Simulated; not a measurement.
Question: BaTiO₃ (cubic perovskite, space group No. 221) is relaxed with PBE in a plane-wave PAW code. What lattice parameters of the conventional cell result?

Answer: a = 4.019 Å.

Question: Is it a metal or does it have a gap at this level?

Answer: A gap of 1.78 eV, indirect.

Measured, for comparison: gap (eV) 3.20 [temperature not stated; as given in Yu-ichiro Matsushita, Kazuma Nakamura, Atsushi Oshiyama, Physical Review B (2011), arXiv:1104.2769] against 1.78; a (Å) 4.001 [high temperature; as given in Yubo Zhang, Jianwei Sun, John P. Perdew et al., Physical review. B. (2017), arXiv:1702.04817] against 4.019. The calculation is for a static lattice.

Space group Pm-3m (cubic perovskite). This is a known high-temperature phase of the composition, computed here at zero pressure and temperature. The PBE relaxation kept the symmetry of its start. At this level the phase is dynamically unstable (imaginary phonons). The run is not spin-polarised. Scalar-relativistic: spin–orbit coupling is off unless named, which matters more the heavier the elements.

Potentials: the later of the program's two PAW sets.
